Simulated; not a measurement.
Cubic ReO₃ was calculated with LDA (PAW).

Run with plane-wave cutoff 520 eV, 14×14×14 k mesh, Fermi–Dirac smearing 0.05 eV, no spin polarisation, scalar-relativistic PAW data made under PBE.

A third-order Birch–Murnaghan fit to the energies gives V0 = 12.905 Å³/atom, B0 = 274 GPa, B′ = 4.6.

```
V (Å³/atom)  P (GPa)
-----------  -------
12.131           ___
12.389         12.27
12.647          5.79
12.905          0.00
13.163           ___
13.422           ___
13.680        -13.97
```

### Question
Estimate the withheld pressures from this fit; the answers are the runs' own values.

### Answer

- 12.131, P (GPa): 19.51
- 13.163, P (GPa): -5.19
- 13.422, P (GPa): -9.83

The formula P = (3/2) B0 (x^(7/3) − x^(5/3)) [1 + (3/4)(B′ − 4)(x^(2/3) − 1)] with x = V0/V meets the computed pressures within 0.04 GPa when these rounded values are put in.

Measured, for comparison: equilibrium volume per atom 13.18 Å³/atom (12 K, zero-point motion not removed; as tabulated in Božin et al. (2012), arXiv:1206.7116). Computed (rounded) less measured: equilibrium volume per atom -2.0 %.

Spin–orbit coupling is not included.

Static lattice: no zero-point or thermal effects.

The program is a quantum-chemistry and plane-wave code.
